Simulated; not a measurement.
**B2H2 (singlet): one geometry, many settings at scale of all distances = 1.304**

Aim: run B2H2 (singlet) at one geometry under a spread of methods and options, and see what each costs and gives.

Computed with an electronic-structure code, Gaussian basis. Level: the settings change from run to run.

12 further runs of the same task are left out: 1 for a mislabelled method, 11 that didn't finish.

### 1 The system

The geometry derives from a PBE0/def2-TZVP stationary point (not a proven minimum). All distances are scaled together.

4 atoms, charge 0, spin multiplicity 1.

Atoms are counted from 1 here; the program's logs count them from 0.

No contacts short enough for the rule that draws bonds.

### 2 HF/6-31G

File in.yaml:

```yaml
crystal:
  periodic: [false, false, false]
  atoms:
    - {symbol: B, position_ang: [0.000000, 0.000000, 0.981783]}
    - {symbol: B, position_ang: [0.000000, 0.000000, -1.316470]}
    - {symbol: H, position_ang: [0.000000, 1.335276, 1.794900]}
    - {symbol: H, position_ang: [0.000000, -1.335276, 1.794900]}
basis:
  gaussian: {orbitals: 6-31G}
magnetization: {spin_polarized: false}
hamiltonian: {xc: hf}
scf: {lower_state_search: light}
output: {forces: true, orbitals: {seedname: orbitals}}
```

On the command line:

```
dft run in.yaml --threads 1 --pin off --events-out ev --progress --plain --max-ram 2393MiB
```

Log:

```text
Functional definition: HF
  name "HF"
  cite "Fock, Z. Phys. 61, 126 (1930) doi:10.1007/BF01340294"
  parent pbe
  exchange = exact_x
  correlation = 0
316 factors; integrals over basis functions are off by at most 2.9e-4 eV
mean field evaluation 1: about -1365.3668 eV, gradient 1.1e1 eV
mean field evaluation 2: about -1365.3654 eV, gradient 1.1e1 eV
mean field evaluation 4: about -1366.6152 eV, gradient 1.5e0 eV
mean field evaluation 8: about -1366.6405 eV, gradient 5.0e-4 eV
mean field -1366.64049527 eV, -50.2231118590 hartree, gradient 9.3e-6 eV, S^2 0.000000; 0 other end points of the search recorded, 0 dependent functions left out
the calculation of the forces begins
reference -1366.64049527 eV, -50.2231118590 hartree; 6, 6 occupied and 16, 16 virtual orbitals, 316 factors
Total energy: -1366.64049527 eV, -50.2231118590 hartree
Atom 0 at     0.000000     0.000000     0.981783 Å, force    -0.000000    -0.000000     1.505291 eV/Å
Atom 1 at     0.000000     0.000000    -1.316470 Å, force    -0.000000     0.000000     2.481189 eV/Å
Atom 2 at     0.000000     1.335276     1.794900 Å, force     0.000000    -3.486351    -1.993240 eV/Å
Atom 3 at     0.000000    -1.335276     1.794900 Å, force     0.000000     3.486351    -1.993240 eV/Å
Dipole moment:     0.000000    -0.000000    -0.089177 e Å
```

Run time: 0.15 s. Hardware: 1 thread of Intel Xeon Platinum 8488C, shared host.

### 3 CCSDT(Q) on RHF/def2-SVP

in.yaml, as its differences from that of step 2:

```diff
@@ -8,6 +8,4 @@
 basis:
-  gaussian: {orbitals: 6-31G}
+  gaussian: {orbitals: def2-SVP}
 magnetization: {spin_polarized: false}
-hamiltonian: {xc: hf}
-scf: {lower_state_search: light}
-output: {forces: true, orbitals: {seedname: orbitals}}
+correlation: {method: ccsdt_q, electrons: outside_noble_gas}
```

The command is unchanged.

Log (excerpt; [...] marks lines left out):

```text
Functional definition: HF
  name "HF"
  cite "Fock, Z. Phys. 61, 126 (1930) doi:10.1007/BF01340294"
  parent pbe
[...]
687 factors; integrals over basis functions are off by at most 1.5e-7 eV
[...]
mean field -1365.92725716 eV, -50.1969008420 hartree, gradient 3.0e-6 eV, S^2 0.000000; 0 other end points of the search recorded, 0 dependent functions left out; unrestricted orbitals would lower it
[...]
2 core orbitals not correlated: weight in the atoms' cores, before any rotation towards them, 1.000 or more for the frozen orbitals, at most 0.000 for the correlated occupied ones
reference -1365.92725716 eV, -50.1969008420 hartree; 4, 4 occupied and 32, 32 virtual orbitals, 687 factors
second order -3.75615134 eV of doubles, -0.00000000 eV of singles
cycle   1  -4.53958674 eV  change   -7.8e-1 eV  update   9.7e-2
[...]
cycle  20  -5.23493081 eV  change   -3.9e-8 eV  update   6.4e-7
perturbative correction -0.00782619 eV, -0.0002876071 hartree
Total energy: -1371.17001416 eV, -50.3895686079 hartree
```

Wall time 1.9 s (1 thread of Intel Xeon Platinum 8488C, shared host).

From the report: correlation -5.2428 eV; T1 0.017; largest double amplitude 0.09.

### 4 CCSD(T) on UHF/6-31G

in.yaml, as its differences from that of step 3:

```diff
@@ -8,4 +8,6 @@
 basis:
-  gaussian: {orbitals: def2-SVP}
-magnetization: {spin_polarized: false}
-correlation: {method: ccsdt_q, electrons: outside_noble_gas}
+  gaussian: {orbitals: 6-31G}
+magnetization: {spin_polarized: true, initial_magnetization: 0}
+correlation: {method: ccsd_t, electrons: all}
+accuracy: high
+output: {forces: true}
```

The command is unchanged.

Log (excerpt; [...] marks lines left out):

```text
Functional definition: HF
  name "HF"
  cite "Fock, Z. Phys. 61, 126 (1930) doi:10.1007/BF01340294"
  parent pbe
[...]
533 factors; integrals over basis functions are off by at most 3.3e-9 eV
[...]
mean field -1366.80168405 eV, -50.2290354373 hartree, gradient 2.8e-8 eV, S^2 0.514448; 11 other end points of the search recorded, 0 dependent functions left out
determinant -1366.80168405 eV, -50.2290354373 hartree, with singles and doubles -1370.43688662 eV, -50.3626266680 hartree
determinant -1365.98782499 eV, -50.1991266684 hartree, with singles and doubles -1369.48454739 eV, -50.3276288466 hartree
determinant -1365.70732564 eV, -50.1888185076 hartree, with singles and doubles -1368.95626121 eV, -50.3082146878 hartree
determinant -1364.01501098 eV, -50.1266270909 hartree, with singles and doubles -1367.41882110 eV, -50.2517148056 hartree
determinant -1366.64048564 eV, -50.2231115052 hartree, with singles and doubles -1370.54143010 eV, -50.3664685697 hartree
reference -1366.80168405 eV, -50.2290354373 hartree; 6, 6 occupied and 16, 16 virtual orbitals, 533 factors
second order -2.42944912 eV of doubles, -0.00000000 eV of singles
cycle   1  -3.63978036 eV  change   -4.6e-3 eV  update   1.5e-2
[...]
cycle  38  -3.73398688 eV  change   2.7e-10 eV  update  4.5e-10
perturbative correction -0.10282881 eV, -0.0037788892 hartree
[...]
Total energy: -1370.63849974 eV, -50.3700358132 hartree
Atom 0 at     0.000000     0.000000     0.981783 Å, force     0.000000    -0.000000     1.392542 eV/Å
Atom 1 at     0.000000     0.000000    -1.316470 Å, force    -0.000000    -0.000000     1.853524 eV/Å
Atom 2 at     0.000000     1.335276     1.794900 Å, force    -0.000000    -2.862151    -1.623033 eV/Å
Atom 3 at     0.000000    -1.335276     1.794900 Å, force    -0.000000     2.862151    -1.623033 eV/Å
Dipole moment:     0.000000    -0.000000    -0.138994 e Å
```

It took 2.6 s on 1 thread of Intel Xeon Platinum 8488C, shared host.

From the report: ⟨S²⟩ of the determinant 0.514 (pure singlet: 0.00); correlation -3.8368 eV; T1 0.100; largest double amplitude 0.10. The determinant is far from a pure spin state, so its energy mixes those of several spin states (harmless only where they are near-degenerate, as at dissociation).

### 5 CCSD on RHF/cc-pVTZ

in.yaml, as its differences from that of step 4:

```diff
@@ -8,6 +8,7 @@
 basis:
-  gaussian: {orbitals: 6-31G}
-magnetization: {spin_polarized: true, initial_magnetization: 0}
-correlation: {method: ccsd_t, electrons: all}
-accuracy: high
+  gaussian: {orbitals: cc-pVTZ}
+magnetization: {spin_polarized: false}
+hamiltonian: {pseudopotentials: {relativity: scalar}}
+correlation: {method: ccsd, electrons: outside_noble_gas, diis_vectors: 2}
+scf: {lower_state_search: full}
 output: {forces: true}
```

Launched as before.

Log (excerpt; [...] marks lines left out):

```text
Functional definition: HF
  name "HF"
  cite "Fock, Z. Phys. 61, 126 (1930) doi:10.1007/BF01340294"
  parent pbe
[...]
509 factors; integrals over basis functions are off by at most 8.9e-4 eV
[...]
mean field -1367.83431142 eV, -50.2669837934 hartree, gradient 4.2e-6 eV, S^2 0.000000; 0 other end points of the search recorded, 0 dependent functions left out; unrestricted orbitals would lower it
[...]
2 core orbitals not correlated: weight in the atoms' cores, before any rotation towards them, 1.000 or more for the frozen orbitals, at most 0.000 for the correlated occupied ones
reference -1367.83431142 eV, -50.2669837934 hartree; 4, 4 occupied and 82, 82 virtual orbitals, 509 factors
second order -4.54302072 eV of doubles, -0.00000000 eV of singles
cycle   1  -5.27426944 eV  change   -7.3e-1 eV  update   8.8e-2
[...]
cycle  20  -5.75701161 eV  change   -1.1e-7 eV  update   1.2e-6
[...]
Total energy: -1373.59132304 eV, -50.4785500680 hartree
Relativity: scalar
Atom 0 at     0.000000     0.000000     0.981783 Å, force     0.000000     0.000000     1.304248 eV/Å
Atom 1 at     0.000000     0.000000    -1.316470 Å, force    -0.000000    -0.000000     2.386904 eV/Å
Atom 2 at     0.000000     1.335276     1.794900 Å, force     0.000000    -3.187389    -1.845576 eV/Å
Atom 3 at     0.000000    -1.335276     1.794900 Å, force    -0.000000     3.187389    -1.845576 eV/Å
Dipole moment:    -0.000000    -0.000000    -0.069061 e Å
```

Wall time 5 s (1 thread of Intel Xeon Platinum 8488C, shared host); peak memory 0.3 GiB.

From the report: correlation -5.7570 eV; T1 0.016; largest double amplitude 0.07.

### 6 The runs in one table

Where basis and cores are those of an earlier FCI/6-31G run (-1370.6176 eV), and the state is the same kind, the miss against it is given.

| level | correlated | functions | energy (eV) | from FCI (meV) | time |
| --- | --- | --- | --- | --- | --- |
| HF/6-31G |  | 22 | -1366.6405 | 3977.1 | 0.15 s |
| CCSDT(Q) on RHF/def2-SVP | outside noble gas | 38 | -1371.1700 |  | 1.9 s |
| CCSD(T) on UHF/6-31G | all | 22 | -1370.6385 |  | 2.6 s |
| CCSD on RHF/cc-pVTZ (relativity set) | outside noble gas | 88 | -1373.5913 |  | 5 s |

### 7 Summary of results

```
quantity                                      value
    runs                                          4
quickest                           HF/6-31G, 0.15 s
 slowest  CCSD on RHF/cc-pVTZ (relativity set), 5 s
```

**Reading.** Total energies in different bases, with other cores or another treatment of relativity can't be set against each other. CCSD on RHF/cc-pVTZ (relativity set) took 33 times as long as HF/6-31G; the jobs differ in more than the method. Hartree-Fock, CASSCF and CASCI lack dynamic correlation by design.
